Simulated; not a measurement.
Relaxed bulk PIr2, space group Fm-3m (No. 225):

```cif
data_structure
_symmetry_space_group_name_H-M 'P 1'
_symmetry_Int_Tables_number 1
_cell_length_a 3.9498
_cell_length_b 3.9498
_cell_length_c 3.9498
_cell_angle_alpha 60.000
_cell_angle_beta 60.000
_cell_angle_gamma 60.000
_cell_volume 43.57
loop_
_atom_site_label
_atom_site_type_symbol
_atom_site_fract_x
_atom_site_fract_y
_atom_site_fract_z
_atom_site_occupancy
P1 P 0.00000 0.00000 0.00000 1
Ir1 Ir 0.25000 0.25000 0.25000 1
Ir2 Ir 0.75000 0.75000 0.75000 1
```

Level of theory: DFT PBE, scalar-relativistic, plane waves, PAW. Cutoff 420 eV, k spacing 0.19 to 0.25 Å⁻¹, dipole correction; no spin polarisation.

Slabs with different planes and terminations (top/bottom plane) are cut from it in 1×1 cells and relaxed. Each holds whole formula units counted by P and an excess Δn of Ir (negative: a deficit); ΔE is its energy over those formula units in the bulk and the excess in the standard state of Ir. The formation energy of PIr2 is -1.201 eV a formula unit (uncorrected), so Δμ(Ir) runs from -0.600 eV to 0 if no other compound intervenes.

```
               slab A (Å²)  Δn(Ir)  ΔE (eV)
(100) Ir/Ir, P4Ir10   15.60   +2.00    5.923
   (100) P/P, P4Ir6   15.60   -2.00    1.782
```

**Question.** Work out each slab's surface energy at the Ir-rich and Ir-poor ends.

**Answer.** γ = [ΔE − Δn·Δμ(Ir)]/(2A) × 16.02 J/m² per eV/Å², the mean of both faces:

```csv
slab,Ir-rich (J/m²),Ir-poor (J/m²)
"(100) Ir/Ir, P4Ir10",3.04,3.66
"(100) P/P, P4Ir6",0.91,0.30
```

**Question.** Does the lowest surface change with the conditions?

**Answer.** No: among these slabs (100) P/P, P4Ir6 is lowest at both ends, and since each γ is a straight line in Δμ, throughout the range.

Only the planes named were cut, so another facet can lie lower still. Reconstructions in larger cells weren't sought.

Run times: 8 of the runs behind this took 5.6 s to 5.6 min of wall time each (median 26 s), on 1 to 2 threads of Arm Neoverse V2 (where recorded). For example: PBE cell relaxation (3 atoms), 9.8 s on 2 threads; PBE single point (3 runs, 3 to 14 atoms), 12 to 73 s each on one thread; PBE relaxation (2 runs, 10 to 14 atoms), 3.1 to 5.6 min each on one thread. Each time covers all that its run computed. Some hosts were shared with other jobs. The program was a development build.
